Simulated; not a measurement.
Property card for KZnF$_{3}$

KZnF$_{3}$:
```cif
data_F3KZn
_chemical_formula_sum 'K1 Zn1 F3'
_space_group_name_H-M_alt 'P 1'
_space_group_IT_number 1
_cell_length_a 4.07914
_cell_length_b 4.07914
_cell_length_c 4.07914
_cell_angle_alpha 90.000
_cell_angle_beta 90.000
_cell_angle_gamma 90.000
loop_
_space_group_symop_operation_xyz
  'x, y, z'
loop_
_atom_site_label
_atom_site_type_symbol
_atom_site_fract_x
_atom_site_fract_y
_atom_site_fract_z
_atom_site_occupancy
K1 K 0.00000 0.00000 0.00000 1
Zn1 Zn 0.50000 0.50000 0.50000 1
F1 F 0.50000 0.50000 0.00000 1
F2 F 0.00000 0.50000 0.50000 1
F3 F 0.50000 0.00000 0.50000 1
```

Space group Pm-3m (No. 221), cubic perovskite; conventional cell a = b = c = 4.0791 Å, α = β = γ = 90.00°.

Method: DFT-HSE06 with PAW potentials. The cell and atoms are relaxed at this level. Other levels are named where they apply.

**Cell and energy**

| Item | Value |
|---|---|
| Volume per atom | 13.57 Å³ |
| Density | 3.95 g/cm³ |

**Electronic structure**

| Quantity | Value |
|---|---|
| Band gap | 6.28 eV (indirect) |
| Valence-band maximum | at R |
| Conduction-band minimum | at Γ |
| Smallest direct gap on the standard path | 7.86 eV |

**Mechanics**

| Quantity | Value |
|---|---|
| Bulk modulus (Birch–Murnaghan fit) | 77.4 GPa |
| Pressure derivative B′ | 4.6 |

**Charges**

| Item | Value |
|---|---|
| Bader charges | K +0.90, Zn +1.53, F -0.81 e |

Measured values beside these (the calculation is for a static lattice, so differences also hold thermal and zero-point effects unless the basis says static lattice):

```tsv
quantity	measured	HSE06	basis and source
a (Å)	4.055	4.079	room temperature; as given in R. M. Dubrovin, A. C. Garcia-Castro, N. V. Siverin et al., Physical review. B. (2021), arXiv:2110.13026
```

The cell was relaxed with HSE06 under the symmetry of its start. The hybrid was solved on a coarse mesh, the path and, where they were found, the r²SCAN edge points; its band edges are the extreme levels among these.

Potentials: the later of the program's two PAW sets.
